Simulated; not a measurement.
Rock-salt CaTe, relaxed (plane waves) with several semilocal functionals. Each gives its own volume and its own bulk modulus:

```json
[
 {"level": "LDA", "V0 (Å³/atom)": "29.914", "bulk modulus B0 (GPa)": "44.51", "ln V0": "3.3983", "ln B0": "3.7957"},
 {"level": "PBEsol", "V0 (Å³/atom)": "31.142", "bulk modulus B0 (GPa)": "40.56", "ln V0": "3.4386", "ln B0": "3.7028"},
 {"level": "PBE", "V0 (Å³/atom)": "32.665", "bulk modulus B0 (GPa)": "37.21", "ln V0": "3.4863", "ln B0": "3.6166"}
]
```

Fit a straight line to ln B0 against ln V0. What does it predict for r²SCAN, whose volume is 32.463 Å³/atom?

With x = ln V0 and y = ln B0: means 3.44107 and 3.70503; Σ(Δx Δy) = -0.007872, Σ(Δx²) = 0.003881, so the slope is -2.03. At x = 3.4801 the line gives y = 3.70503 + (-2.03) × (3.4801 − 3.44107) = 3.6258, or 37.55 GPa. The run with r²SCAN gives 40.01 GPa, +6.6 % from the line. The rows used scatter about it by up to 0.7 %, while the largest value lies 20 % above the smallest. For comparison, PBE's own equation of state has B′ = 4.1, the slope −d ln B/d ln V at a fixed functional; the two needn't agree, since functionals also differ at one volume.

Measured: 41.8 GPa (measured, temperature not stated, no zero-point or thermal correction; as tabulated in Roshan et al. (2021), arXiv:2110.13857).

The program's density-functional and Hartree–Fock values are scalar-relativistic unless marked +SOC, with PAW data made under PBE.

The program is a first-principles code.
